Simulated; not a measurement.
1T (CdI2-type) ZrS₂, treated with HSE06 (PAW).

Settings: plane-wave cutoff 460 eV, 9×9×4 k mesh (along the axes of the cell as run), Fermi–Dirac smearing 0.01 eV, scalar-relativistic PAW data made under PBE.

Cell (relaxed at this level):

```
CELL_PARAMETERS angstrom
      1.83871    -3.18473     0.00000
      1.83871     3.18473     0.00000
      0.00000     0.00000     6.56259
ATOMIC_POSITIONS crystal
  Zr 0.00000 0.00000 0.00000
  S  0.33333 0.66667 0.21839
  S  0.66667 0.33333 0.78161
```

Q: Estimate the band gap and smallest direct gap on the k points sampled that the calculation returns.

A: 
band gap: 1.97 eV
smallest direct gap on the k points sampled: 2.60 eV

Measured, for comparison: band gap 1.7 eV (temperature not stated, no zero-point or thermal correction, fundamental, indirect, our sources range from 1.68 to 1.78; as tabulated in Rybak et al. (2022), arXiv:2210.12074).

Note: the cell comes from a level without a dispersion term, which matters for the spacing of layers, chains or molecules; the cell has widely spaced layers and the level no dispersion term, so their spacing and the moduli can rest on weak binding.

Spin–orbit coupling is not included.
